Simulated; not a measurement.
**Si2 (triplet): one geometry, many settings at distance Si1–Si2 = 4.201 Å**

What do other methods and options give for Si2 (triplet) at this geometry, and how long do they take?

Computed with an electronic-structure code, Gaussian basis. Level: the settings change from run to run.

24 further runs of the same task are left out: 1 for a mislabelled method, 20 that didn't finish, 3 set aside as unsound or not needed.

## Step 1: The system

The geometry derives from a PBE0/def2-TZVP stationary point (not a proven minimum). One bond is set to the value named and the two fragments are kept rigid.

2 atoms, charge 0, spin multiplicity 3.

Atoms are counted from 1 here; the program's logs count them from 0.

No contacts short enough for the rule that draws bonds.

## Step 2: HF/def2-SVPD

The input, in.yaml:

```yaml
crystal:
  periodic: [false, false, false]
  atoms:
    - {symbol: Si, position_ang: [0.000000, 0.000000, 0.000000]}
    - {symbol: Si, position_ang: [0.000000, 0.000000, 4.201000]}
basis:
  gaussian: {orbitals: def2-SVPD}
magnetization: {spin_polarized: true, initial_magnetization: 2}
hamiltonian: {xc: hf}
accuracy: high
output: {orbitals: {seedname: orbitals}}
```

On the command line:

```
dft run in.yaml --threads 1 --pin off --events-out ev --progress --plain --max-ram 2393MiB
```

The log of the run (excerpt; [...] marks lines left out):

```text
Functional definition: HF
  name "HF"
  cite "Fock, Z. Phys. 61, 126 (1930) doi:10.1007/BF01340294"
  parent pbe
[...]
740 factors; integrals over basis functions are off by at most 3.7e-9 eV
[...]
mean field -15714.56277552 eV, -577.4995302873 hartree, gradient 1.9e-8 eV, S^2 3.050624; 14 other end points of the search recorded, 0 dependent functions left out
reference -15714.56277552 eV, -577.4995302873 hartree; 15, 13 occupied and 33, 35 virtual orbitals, 740 factors
Total energy: -15714.56277552 eV, -577.4995302873 hartree
```

Run time: 8 s. Hardware: 1 thread of Arm Neoverse V1, shared host.

From the report: ⟨S²⟩ of the determinant 3.051 (pure triplet: 2.00). The determinant is far from a pure spin state, so its energy mixes those of several spin states (harmless only where they are near-degenerate, as at dissociation).

## Step 3: CASSCF(4,7)/cc-pVDZ

The input, in.yaml:

```yaml
crystal:
  periodic: [false, false, false]
  atoms:
    - {symbol: Si, position_ang: [0.000000, 0.000000, 0.000000]}
    - {symbol: Si, position_ang: [0.000000, 0.000000, 4.201000]}
basis:
  gaussian: {orbitals: cc-pVDZ}
magnetization: {spin_polarized: false, initial_magnetization: 2}
correlation: {active_space: {window: {electrons: 4, orbitals: 7}}}
```

Same command.

The log of the run (excerpt; [...] marks lines left out):

```text
Functional definition: HF
  name "HF"
  cite "Fock, Z. Phys. 61, 126 (1930) doi:10.1007/BF01340294"
  parent pbe
[...]
372 factors; integrals over basis functions are off by at most 2.1e-4 eV
[...]
mean field -15718.41977069 eV, -577.6412722451 hartree, gradient 2.7e-6 eV, S^2 2.000000; 24 other end points of the search recorded, 0 dependent functions left out
reference -15718.41977069 eV, -577.6412722451 hartree; 15, 13 occupied and 21, 23 virtual orbitals, 372 factors
state -15719.98904564 eV, -577.6989420360 hartree
[...]
the orbitals are reached from a further start. From the first start the search ends at -15719.90272667 eV, -577.6957698722 hartree
Total energy: -15719.98904564 eV, -577.6989420360 hartree
```

It took 17 s on 1 thread of Arm Neoverse V1, shared host.

From the report: 441 determinants; active occupations 1.10, 1.05, 0.94, 0.89, 0.00, 0.00, 0.00.

## Step 4: CCSD(T) on UHF/6-31G*

The input, in.yaml:

```yaml
crystal:
  periodic: [false, false, false]
  atoms:
    - {symbol: Si, position_ang: [0.000000, 0.000000, 0.000000]}
    - {symbol: Si, position_ang: [0.000000, 0.000000, 4.201000]}
basis:
  gaussian: {orbitals: "6-31G*"}
magnetization: {spin_polarized: true, initial_magnetization: 2}
correlation: {method: ccsd_t, electrons: valence}
```

The command is unchanged.

The log of the run (excerpt; [...] marks lines left out):

```text
Functional definition: HF
  name "HF"
  cite "Fock, Z. Phys. 61, 126 (1930) doi:10.1007/BF01340294"
  parent pbe
[...]
334 factors; integrals over basis functions are off by at most 1.4e-4 eV
[...]
mean field -15718.70324849 eV, -577.6516898622 hartree, gradient 1.3e-6 eV, S^2 3.021724; 57 other end points of the search recorded, 0 dependent functions left out
determinant -15718.70324849 eV, -577.6516898622 hartree, with singles and doubles -15721.84815438 eV, -577.7672630222 hartree
determinant -15718.66957080 eV, -577.6504522299 hartree, with singles and doubles -15721.83055833 eV, -577.7666163791 hartree
determinant -15718.66129683 eV, -577.6501481672 hartree, with singles and doubles -15721.80790111 eV, -577.7657837416 hartree
determinant -15718.66045438 eV, -577.6501172076 hartree, with singles and doubles -15721.82115837 eV, -577.7662709369 hartree
[...]
determinant -15717.04409841 eV, -577.5907172215 hartree, with singles and doubles -15721.61856099 eV, -577.7588256206 hartree
determinant -15717.02099034 eV, -577.5898680156 hartree, with singles and doubles -15721.59507717 eV, -577.7579626061 hartree
10 core orbitals not correlated: weight in the atoms' cores, before any rotation towards them, 1.000 or more for the frozen orbitals, at most 0.000 for the correlated occupied ones
reference -15718.70324849 eV, -577.6516898622 hartree; 5, 3 occupied and 23, 25 virtual orbitals, 334 factors
second order -2.12903056 eV of doubles, -0.00000000 eV of singles
cycle   1  -3.16518070 eV  change    4.1e-6 eV  update   6.5e-6
[...]
cycle   3  -3.16517409 eV  change    3.1e-6 eV  update   4.5e-6
perturbative correction -0.13948678 eV, -0.0051260447 hartree
WARN: the results are in doubt because among natural orbitals full CI differs from the method by -0.154 eV
Total energy: -15722.00790936 eV, -577.7731339093 hartree
In doubt: among natural orbitals full CI differs from the method by -0.154 eV
```

Wall time 21 s (1 thread of Arm Neoverse V1, shared host).

From the report: ⟨S²⟩ of the determinant 3.022 (pure triplet: 2.00); correlation -3.3047 eV; T1 0.013; largest double amplitude 0.24. The determinant is far from a pure spin state, so its energy mixes those of several spin states (harmless only where they are near-degenerate, as at dissociation). Mind the lines of doubt at the end of the log.

## Step 5: The runs in one table

 † marks a result that the program doubts.

```csv
level,correlated,functions,energy (eV),time
HF/def2-SVPD,,48,-15714.5628,8 s
"CASSCF(4,7)/cc-pVDZ",,36,-15719.9890,17 s
CCSD(T) on UHF/6-31G* †,valence,38,-15722.0079,21 s
```

## Step 6: Summary of results

| quantity | value |
| --- | --- |
| runs | 3 |
| quickest | HF/def2-SVPD, 8 s |
| slowest | CCSD(T) on UHF/6-31G* †, 21 s |

In words: Total energies in different bases, with other cores or another treatment of relativity can't be set against each other. CCSD(T) on UHF/6-31G* † took 3 times as long as HF/def2-SVPD; the jobs differ in more than the method.
